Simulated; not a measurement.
# BH− (quartet): correlated methods under varied settings at distance B1–H2 = 1.352 Å

Aim: run BH− (quartet) at one geometry under a spread of methods and options, and see what each costs and gives.

Program: an electronic-structure code, Gaussian basis. Level of theory: the settings change from run to run. These are calculated values, not measurements.

17 further runs of the same task are left out: 11 that didn't finish, 6 set aside as unsound or not needed.

## 1. The geometry

The geometry derives from a PBE0/def2-TZVPD stationary point (not a proven minimum). One bond is set to the value named and the two fragments are kept rigid.

2 atoms, charge -1, spin multiplicity 4.

Atoms are counted from 1 here; the program's logs count them from 0.

Bond lengths: B1–H2 1.352 Å.

## 2. NEVPT2(5,7)/cc-pVDZ

in.yaml reads:

```yaml
crystal:
  periodic: [false, false, false]
  atoms:
    - {symbol: B, position_ang: [0.000000, 0.000000, 0.000000]}
    - {symbol: H, position_ang: [0.000000, 0.000000, 1.352000]}
basis:
  gaussian: {orbitals: cc-pVDZ, fitting: {mean_field: def2-universal-jkfit}}
total_charge: -1
magnetization: {spin_polarized: false, initial_magnetization: 3}
correlation: {method: sc_nevpt2, electrons: valence, active_space: {window: {electrons: 5, orbitals: 7}}}
output: {forces: true}
```

Run with:

```sh
> dft run in.yaml --threads 1 --pin off --events-out ev --progress --plain --max-ram 2393MiB
```

Log:

```text
Functional definition: HF
  name "HF"
  cite "Fock, Z. Phys. 61, 126 (1930) doi:10.1007/BF01340294"
  parent pbe
  exchange = exact_x
  correlation = 0
93 factors; integrals over basis functions are off by at most 4.2e-1 eV
mean field evaluation 1: about -680.6373 eV, gradient 1.0e1 eV
mean field evaluation 2: about -682.2968 eV, gradient 4.5e0 eV
mean field evaluation 4: about -682.7306 eV, gradient 4.3e-1 eV
mean field evaluation 8: about -682.7327 eV, gradient 2.0e-6 eV
mean field -682.73271502 eV, -25.0899645040 hartree, gradient 2.0e-6 eV, S^2 3.750000; 0 other end points of the search recorded, 0 dependent functions left out
reference -682.73271502 eV, -25.0899645040 hartree; 5, 2 occupied and 14, 17 virtual orbitals, 93 factors
state -683.54287838 eV, -25.1197374586 hartree
state -683.54287838 eV, -25.1197374586 hartree; corrected -684.34466871 eV, -25.1492027096 hartree
the calculation of the forces begins
Total energy: -684.34466871 eV, -25.1492027096 hartree
Atom 0 at     0.000000     0.000000     0.000000 Å, force    -0.000000    -0.000000     1.888367 eV/Å
Atom 1 at     0.000000     0.000000     1.352000 Å, force     0.000000     0.000000    -1.888367 eV/Å
Dipole moment:     0.000000    -0.000000     0.114465 e Å
```

Run time: 1.7 s. Hardware: 1 thread of AMD EPYC, shared host.

From the report: 72 determinants; active occupations 1.96, 1.00, 1.00, 1.00, 0.03, 0.01, 0.00.

## 3. BCCD on ROHF/6-31++G**

in.yaml reads:

```yaml
crystal:
  periodic: [false, false, false]
  atoms:
    - {symbol: B, position_ang: [0.000000, 0.000000, 0.000000]}
    - {symbol: H, position_ang: [0.000000, 0.000000, 1.352000]}
basis:
  gaussian: {orbitals: "6-31++G**"}
total_charge: -1
magnetization: {spin_polarized: false, initial_magnetization: 3}
correlation: {method: bccd, electrons: outside_noble_gas}
accuracy: high
```

The command is unchanged.

Log:

```text
Functional definition: HF
  name "HF"
  cite "Fock, Z. Phys. 61, 126 (1930) doi:10.1007/BF01340294"
  parent pbe
  exchange = exact_x
  correlation = 0
417 factors; integrals over basis functions are off by at most 2.9e-9 eV
mean field evaluation 1: about -677.3013 eV, gradient 1.6e1 eV
mean field evaluation 2: about -677.4181 eV, gradient 1.6e1 eV
mean field evaluation 4: about -682.5787 eV, gradient 4.1e0 eV
mean field evaluation 8: about -682.9836 eV, gradient 5.4e-1 eV
mean field evaluation 16: about -682.9931 eV, gradient 9.7e-7 eV
mean field evaluation 32: about -682.8797 eV, gradient 6.0e-1 eV
mean field evaluation 64: about -680.8957 eV, gradient 6.2e-1 eV
mean field evaluation 96: about -680.9101 eV, gradient 9.2e-4 eV
mean field evaluation 128: about -680.2301 eV, gradient 2.1e0 eV
mean field evaluation 160: about -680.8791 eV, gradient 2.6e-1 eV
mean field -682.99314055 eV, -25.0995349657 hartree, gradient 1.6e-8 eV, S^2 3.750000; 4 other end points of the search recorded, 0 dependent functions left out
determinant -682.99314055 eV, -25.0995349657 hartree, with singles and doubles -684.85382197 eV, -25.1679137468 hartree
determinant -680.91005599 eV, -25.0229830200 hartree, with singles and doubles -682.61618029 eV, -25.0856819320 hartree
determinant -680.29960268 eV, -25.0005492747 hartree, with singles and doubles -681.85151200 eV, -25.0575808903 hartree
1 core orbitals not correlated: weight in the atoms' cores, before any rotation towards them, 1.000 or more for the frozen orbitals, at most 0.000 for the correlated occupied ones
reference -682.99314055 eV, -25.0995349657 hartree; 4, 1 occupied and 20, 23 virtual orbitals, 417 factors
second order -1.45853399 eV of doubles, -0.01510539 eV of singles
cycle   1  -1.85754054 eV  change    3.1e-3 eV  update   3.0e-3
cycle   2  -1.85673382 eV  change    8.1e-4 eV  update   8.3e-4
cycle   3  -1.85659117 eV  change    1.4e-4 eV  update   3.8e-4
cycle   4  -1.85669774 eV  change   -1.1e-4 eV  update   1.5e-4
cycle   5  -1.85671255 eV  change   -1.5e-5 eV  update   6.8e-5
cycle   6  -1.85671773 eV  change   -5.2e-6 eV  update   2.5e-5
cycle   7  -1.85672579 eV  change   -8.1e-6 eV  update   8.7e-6
cycle   8  -1.85672831 eV  change   -2.5e-6 eV  update   3.0e-6
cycle   9  -1.85672816 eV  change    1.5e-7 eV  update   9.1e-7
cycle  10  -1.85672801 eV  change    1.5e-7 eV  update   3.2e-7
cycle  11  -1.85672806 eV  change   -4.9e-8 eV  update   1.2e-7
cycle  12  -1.85672802 eV  change    4.2e-8 eV  update   4.8e-8
cycle  13  -1.85672802 eV  change  -2.2e-10 eV  update   2.4e-8
cycle  14  -1.85672803 eV  change   -8.6e-9 eV  update   1.9e-8
cycle  15  -1.85672801 eV  change    1.7e-8 eV  update   9.2e-8
cycle  16  -1.85672801 eV  change   -3.2e-9 eV  update   3.9e-8
cycle  17  -1.85672801 eV  change    1.5e-9 eV  update   1.3e-8
cycle  18  -1.85672801 eV  change   -2.7e-9 eV  update   3.6e-9
cycle  19  -1.85672801 eV  change  -8.4e-10 eV  update   1.5e-9
cycle  20  -1.85672801 eV  change  -1.9e-10 eV  update  6.4e-10
cycle  21  -1.85672801 eV  change   8.2e-11 eV  update  2.8e-10
Total energy: -684.84986856 eV, -25.1677684617 hartree
```

Wall time 2.1 s (1 thread of AMD EPYC, shared host).

From the report: correlation -1.8567 eV; largest double amplitude 0.08.

## 4. CCSD(T)/x2c-TZVPPall

in.yaml reads:

```yaml
crystal:
  periodic: [false, false, false]
  atoms:
    - {symbol: B, position_ang: [0.000000, 0.000000, 0.000000]}
    - {symbol: H, position_ang: [0.000000, 0.000000, 1.352000]}
basis:
  gaussian: {orbitals: x2c-TZVPPall}
total_charge: -1
magnetization: {spin_polarized: false, initial_magnetization: 3}
hamiltonian: {xc: {name: r2SCAN}}
correlation: {method: ccsd_t, electrons: valence}
scf: {lower_state_search: off}
output: {forces: true}
```

Launched as before.

Log:

```text
Functional definition: r2SCAN
  name "r2SCAN"
  cite "Furness, Kaplan, Ning, Perdew & Sun, J. Phys. Chem. Lett. 11, 8208 (2020) doi:10.1021/acs.jpclett.0c02405"
  cite "Furness, Kaplan, Ning, Perdew & Sun, J. Phys. Chem. Lett. 11, 9248 (2020) doi:10.1021/acs.jpclett.0c03077"
  parent r2scan
  parameter k0 = 0.174
  parameter k1 = 0.065
  parameter a1 = 4.9479
  exchange = r2scan_x(k0 = k0, k1 = k1, a1 = a1)
  correlation = r2scan_c
these checks for a lower state are left out or cut short: starts, cluster_reference, orbital_swaps, neighbouring_geometries, increment
268 factors; integrals over basis functions are off by at most 8.5e-4 eV
mean field evaluation 1: about -686.5177 eV, gradient 8.5e0 eV
mean field evaluation 2: about -686.5146 eV, gradient 8.5e0 eV
mean field evaluation 4: about -687.3219 eV, gradient 1.3e0 eV
mean field evaluation 8: about -687.3369 eV, gradient 1.1e-2 eV
mean field evaluation 16: about -687.3369 eV, gradient 4.5e-6 eV
mean field -687.33688140 eV, -25.2591644979 hartree, gradient 4.5e-6 eV, S^2 3.750000; 0 other end points of the search recorded, 0 dependent functions left out
1 core orbitals not correlated: weight in the atoms' cores, before any rotation towards them, 1.000 or more for the frozen orbitals, at most 0.000 for the correlated occupied ones
reference -683.14677996 eV, -25.1051811100 hartree; 4, 1 occupied and 40, 43 virtual orbitals, 268 factors
second order -1.93698698 eV of doubles, -0.07391565 eV of singles
cycle   1  -2.27716390 eV  change   -2.7e-1 eV  update   4.2e-2
cycle   2  -2.36743357 eV  change   -9.0e-2 eV  update   1.4e-2
cycle   3  -2.37659022 eV  change   -9.2e-3 eV  update   5.3e-3
cycle   4  -2.37736248 eV  change   -7.7e-4 eV  update   2.3e-3
cycle   5  -2.37721411 eV  change    1.5e-4 eV  update   8.8e-4
cycle   6  -2.37727442 eV  change   -6.0e-5 eV  update   2.7e-4
cycle   7  -2.37730921 eV  change   -3.5e-5 eV  update   1.0e-4
cycle   8  -2.37729654 eV  change    1.3e-5 eV  update   3.2e-5
cycle   9  -2.37729671 eV  change   -1.7e-7 eV  update   1.1e-5
cycle  10  -2.37729756 eV  change   -8.4e-7 eV  update   4.0e-6
cycle  11  -2.37729706 eV  change    4.9e-7 eV  update   1.4e-6
perturbative correction -0.07815591 eV, -0.0028721768 hartree
the calculation of the forces begins
Total energy: -685.60223294 eV, -25.1954173425 hartree
Relativity: scalar
Atom 0 at     0.000000     0.000000     0.000000 Å, force     0.000000     0.000000     2.140871 eV/Å
Atom 1 at     0.000000     0.000000     1.352000 Å, force     0.000000    -0.000000    -2.140871 eV/Å
Dipole moment:     0.000000     0.000000     0.154094 e Å
Checks for a lower state left out: starts, cluster_reference, orbital_swaps, neighbouring_geometries, increment
```

Wall time 6 s (1 thread of AMD EPYC, shared host).

From the report: correlation -2.4555 eV; T1 0.014; largest double amplitude 0.06. The orbitals are Kohn-Sham ones, so correlation energy and T1 don't compare with those on Hartree-Fock orbitals.

## 5. FCI/STO-3G

in.yaml reads:

```yaml
crystal:
  periodic: [false, false, false]
  atoms:
    - {symbol: B, position_ang: [0.000000, 0.000000, 0.000000]}
    - {symbol: H, position_ang: [0.000000, 0.000000, 1.352000]}
basis:
  gaussian: {orbitals: STO-3G}
total_charge: -1
magnetization: {spin_polarized: false, initial_magnetization: 3}
correlation: {method: fci, electrons: all}
```

Same command.

Log:

```text
Functional definition: HF
  name "HF"
  cite "Fock, Z. Phys. 61, 126 (1930) doi:10.1007/BF01340294"
  parent pbe
  exchange = exact_x
  correlation = 0
77 factors; integrals over basis functions are off by at most 4.3e-8 eV
mean field evaluation 1: about -664.4877 eV, gradient 1.0e1 eV
mean field evaluation 2: about -664.4997 eV, gradient 1.0e1 eV
mean field evaluation 4: about -666.7373 eV, gradient 2.0e0 eV
mean field evaluation 8: about -666.8044 eV, gradient 8.0e-4 eV
mean field -666.80437472 eV, -24.5046087949 hartree, gradient 1.6e-6 eV, S^2 3.750000; 1 other end points of the search recorded, 0 dependent functions left out
mean field evaluation 16: about -664.8812 eV, gradient 8.2e0 eV
reference -666.80437472 eV, -24.5046087949 hartree; 5, 2 occupied and 1, 4 virtual orbitals, 77 factors
state -667.39829498 eV, -24.5264349615 hartree
Total energy: -667.39829498 eV, -24.5264349615 hartree
```

It took 0.16 s on 1 thread of AMD EPYC, shared host.

From the report: 32 determinants, symmetry A2.

## 6. CCSDT(Q) on UHF/cc-pVDZ

in.yaml reads:

```yaml
crystal:
  periodic: [false, false, false]
  atoms:
    - {symbol: B, position_ang: [0.000000, 0.000000, 0.000000]}
    - {symbol: H, position_ang: [0.000000, 0.000000, 1.352000]}
basis:
  gaussian: {orbitals: cc-pVDZ}
total_charge: -1
magnetization: {spin_polarized: true, initial_magnetization: 3}
correlation: {method: ccsdt_q, electrons: outside_noble_gas, diis_vectors: 2}
output: {forces: true}
```

Launched as before.

Log:

```text
Functional definition: HF
  name "HF"
  cite "Fock, Z. Phys. 61, 126 (1930) doi:10.1007/BF01340294"
  parent pbe
  exchange = exact_x
  correlation = 0
317 factors; integrals over basis functions are off by at most 1.6e-7 eV
mean field evaluation 1: about -681.2886 eV, gradient 7.8e0 eV
mean field evaluation 2: about -681.2894 eV, gradient 7.8e0 eV
mean field evaluation 4: about -682.6009 eV, gradient 2.0e0 eV
mean field evaluation 8: about -682.7633 eV, gradient 1.9e-1 eV
mean field evaluation 16: about -682.7284 eV, gradient 9.3e-1 eV
mean field evaluation 32: about -676.4567 eV, gradient 3.9e-2 eV
mean field -682.76441123 eV, -25.0911293185 hartree, gradient 1.4e-6 eV, S^2 3.754643; 0 other end points of the search recorded, 0 dependent functions left out
1 core orbitals not correlated: weight in the atoms' cores, before any rotation towards them, 1.000 or more for the frozen orbitals, at most 0.000 for the correlated occupied ones
reference -682.76441123 eV, -25.0911293185 hartree; 4, 1 occupied and 14, 17 virtual orbitals, 317 factors
second order -1.43512332 eV of doubles, -0.00000000 eV of singles
cycle   1  -1.73487200 eV  change   -3.0e-1 eV  update   4.6e-2
cycle   2  -1.88138491 eV  change   -1.5e-1 eV  update   2.1e-2
cycle   3  -1.90822654 eV  change   -2.7e-2 eV  update   1.0e-2
cycle   4  -1.90941524 eV  change   -1.2e-3 eV  update   3.5e-3
cycle   5  -1.90849676 eV  change    9.2e-4 eV  update   1.3e-3
cycle   6  -1.90857126 eV  change   -7.5e-5 eV  update   4.3e-4
cycle   7  -1.90853698 eV  change    3.4e-5 eV  update   2.2e-4
cycle   8  -1.90859014 eV  change   -5.3e-5 eV  update   1.1e-4
cycle   9  -1.90863410 eV  change   -4.4e-5 eV  update   6.2e-5
cycle  10  -1.90864185 eV  change   -7.8e-6 eV  update   2.0e-5
cycle  11  -1.90863562 eV  change    6.2e-6 eV  update   6.4e-6
cycle  12  -1.90863358 eV  change    2.0e-6 eV  update   2.7e-6
cycle  13  -1.90863188 eV  change    1.7e-6 eV  update   1.3e-6
cycle  14  -1.90863044 eV  change    1.4e-6 eV  update   8.9e-7
cycle  15  -1.90863014 eV  change    3.0e-7 eV  update   3.9e-7
perturbative correction -0.00094256 eV, -0.0000346384 hartree
the calculation of the forces begins
Total energy: -684.67398393 eV, -25.1613048207 hartree
Atom 0 at     0.000000     0.000000     0.000000 Å, force     0.000000    -0.000000     1.873535 eV/Å
Atom 1 at     0.000000     0.000000     1.352000 Å, force    -0.000000    -0.000000    -1.873535 eV/Å
Dipole moment:     0.000000     0.000000     0.117716 e Å
```

It took 9 s on 1 thread of AMD EPYC, shared host.

From the report: ⟨S²⟩ of the determinant 3.755 (pure quartet: 3.75); correlation -1.9096 eV; T1 0.021; largest double amplitude 0.05.

## 7. MP2 on ROHF/aug-cc-pVDZ

in.yaml reads:

```yaml
crystal:
  periodic: [false, false, false]
  atoms:
    - {symbol: B, position_ang: [0.000000, 0.000000, 0.000000]}
    - {symbol: H, position_ang: [0.000000, 0.000000, 1.352000]}
basis:
  gaussian: {orbitals: aug-cc-pVDZ}
total_charge: -1
magnetization: {spin_polarized: false, initial_magnetization: 3}
correlation: {method: mp2, electrons: outside_noble_gas}
accuracy: high
output: {forces: true}
```

Launched as before.

Log:

```text
Functional definition: HF
  name "HF"
  cite "Fock, Z. Phys. 61, 126 (1930) doi:10.1007/BF01340294"
  parent pbe
  exchange = exact_x
  correlation = 0
542 factors; integrals over basis functions are off by at most 3.0e-9 eV
mean field evaluation 1: about -675.9220 eV, gradient 1.7e1 eV
mean field evaluation 2: about -676.0470 eV, gradient 1.7e1 eV
mean field evaluation 4: about -682.5453 eV, gradient 4.6e0 eV
mean field evaluation 8: about -682.9721 eV, gradient 2.5e-1 eV
mean field evaluation 16: about -683.0832 eV, gradient 5.5e-7 eV
mean field evaluation 32: about -680.8855 eV, gradient 4.8e0 eV
mean field -683.08315997 eV, -25.1028431186 hartree, gradient 1.5e-8 eV, S^2 3.750000; 4 other end points of the search recorded, 0 dependent functions left out
mean field evaluation 64: about -681.8639 eV, gradient 5.0e0 eV
1 core orbitals not correlated: weight in the atoms' cores, before any rotation towards them, 1.000 or more for the frozen orbitals, at most 0.000 for the correlated occupied ones
reference -683.08315997 eV, -25.1028431186 hartree; 4, 1 occupied and 27, 30 virtual orbitals, 542 factors
second order -1.64694340 eV of doubles, -0.01455749 eV of singles
the calculation of the forces begins
Total energy: -684.74466086 eV, -25.1639021500 hartree
Atom 0 at     0.000000     0.000000     0.000000 Å, force    -0.000000     0.000000     2.210336 eV/Å
Atom 1 at     0.000000     0.000000     1.352000 Å, force     0.000000    -0.000000    -2.210336 eV/Å
Dipole moment:    -0.000000     0.000000     0.151219 e Å
```

Wall time 1.4 s (1 thread of AMD EPYC, shared host).

## 8. MRCISD+Q(relaxed)(5,7)/aug-cc-pVDZ

in.yaml, as its differences from that of step 7:

```diff
@@ -9,4 +9,2 @@
 magnetization: {spin_polarized: false, initial_magnetization: 3}
-correlation: {method: mp2, electrons: outside_noble_gas}
-accuracy: high
-output: {forces: true}
+correlation: {method: fic_mrcisd_q_relaxed, electrons: outside_noble_gas, active_space: {window: {electrons: 5, orbitals: 7}}}
```

Launched as before.

Log:

```text
Functional definition: HF
  name "HF"
  cite "Fock, Z. Phys. 61, 126 (1930) doi:10.1007/BF01340294"
  parent pbe
  exchange = exact_x
  correlation = 0
315 factors; integrals over basis functions are off by at most 6.5e-4 eV
mean field evaluation 1: about -676.0102 eV, gradient 1.7e1 eV
mean field evaluation 2: about -676.0356 eV, gradient 1.7e1 eV
mean field evaluation 4: about -682.6187 eV, gradient 4.7e0 eV
mean field evaluation 8: about -683.0583 eV, gradient 2.6e-1 eV
mean field evaluation 16: about -683.0711 eV, gradient 5.2e-1 eV
mean field evaluation 32: about -682.8536 eV, gradient 2.4e0 eV
mean field -683.08315915 eV, -25.1028430883 hartree, gradient 5.4e-6 eV, S^2 3.750000; 4 other end points of the search recorded, 0 dependent functions left out
reference -683.08315915 eV, -25.1028430883 hartree; 5, 2 occupied and 27, 30 virtual orbitals, 315 factors
state -683.95149445 eV, -25.1347538221 hartree
contracted CI cycle   1: correlation 0.00000000 eV, 0.0000000000 hartree, residual 7.73e0 eV
contracted CI cycle   2: correlation -1.23358580 eV, -0.0453334420 hartree, residual 1.87e0 eV
contracted CI cycle   3: correlation -1.30544647 eV, -0.0479742730 hartree, residual 7.63e-1 eV
contracted CI cycle   4: correlation -1.31913480 eV, -0.0484773097 hartree, residual 3.24e-1 eV
contracted CI cycle   5: correlation -1.32145960 eV, -0.0485627447 hartree, residual 1.35e-1 eV
contracted CI cycle   6: correlation -1.32194186 eV, -0.0485804673 hartree, residual 5.90e-2 eV
contracted CI cycle   7: correlation -1.32202260 eV, -0.0485834345 hartree, residual 2.82e-2 eV
contracted CI cycle   8: correlation -1.32204073 eV, -0.0485841009 hartree, residual 1.12e-2 eV
contracted CI cycle   9: correlation -1.32204375 eV, -0.0485842116 hartree, residual 5.04e-3 eV
contracted CI cycle  10: correlation -1.32204443 eV, -0.0485842366 hartree, residual 2.19e-3 eV
contracted CI cycle  11: correlation -1.32204457 eV, -0.0485842418 hartree, residual 1.05e-3 eV
state -683.95149445 eV, -25.1347538221 hartree; corrected -685.32696457 eV, -25.1853014167 hartree
state -683.90814128 eV, -25.1331606224 hartree
contracted CI cycle   1: correlation 0.00000000 eV, 0.0000000000 hartree, residual 7.44e0 eV
contracted CI cycle   2: correlation -1.23593340 eV, -0.0454197149 hartree, residual 2.06e0 eV
contracted CI cycle   3: correlation -1.32904861 eV, -0.0488416356 hartree, residual 8.51e-1 eV
contracted CI cycle   4: correlation -1.34739208 eV, -0.0495157455 hartree, residual 3.54e-1 eV
contracted CI cycle   5: correlation -1.35064114 eV, -0.0496351463 hartree, residual 1.46e-1 eV
contracted CI cycle   6: correlation -1.35127179 eV, -0.0496583225 hartree, residual 7.49e-2 eV
contracted CI cycle   7: correlation -1.35141520 eV, -0.0496635927 hartree, residual 3.73e-2 eV
contracted CI cycle   8: correlation -1.35145925 eV, -0.0496652115 hartree, residual 2.13e-2 eV
contracted CI cycle   9: correlation -1.35147517 eV, -0.0496657966 hartree, residual 1.31e-2 eV
contracted CI cycle  10: correlation -1.35148005 eV, -0.0496659756 hartree, residual 6.53e-3 eV
contracted CI cycle  11: correlation -1.35148115 eV, -0.0496660162 hartree, residual 3.04e-3 eV
contracted CI cycle  12: correlation -1.35148137 eV, -0.0496660242 hartree, residual 1.27e-3 eV
contracted CI cycle  13: correlation -1.35148141 eV, -0.0496660257 hartree, residual 5.70e-4 eV
state -683.90814128 eV, -25.1331606224 hartree; corrected -685.32543225 eV, -25.1852451048 hartree
state -683.95149445 eV, -25.1347538221 hartree; corrected -685.32696457 eV, -25.1853014167 hartree
Total energy: -685.32696457 eV, -25.1853014167 hartree
```

Run time: 6.5 s. Hardware: 1 thread of AMD EPYC, shared host.

From the report: 68 determinants; active occupations 1.96, 1.00, 0.99, 0.99, 0.03, 0.02, 0.02.

[end of part 1 of 2]
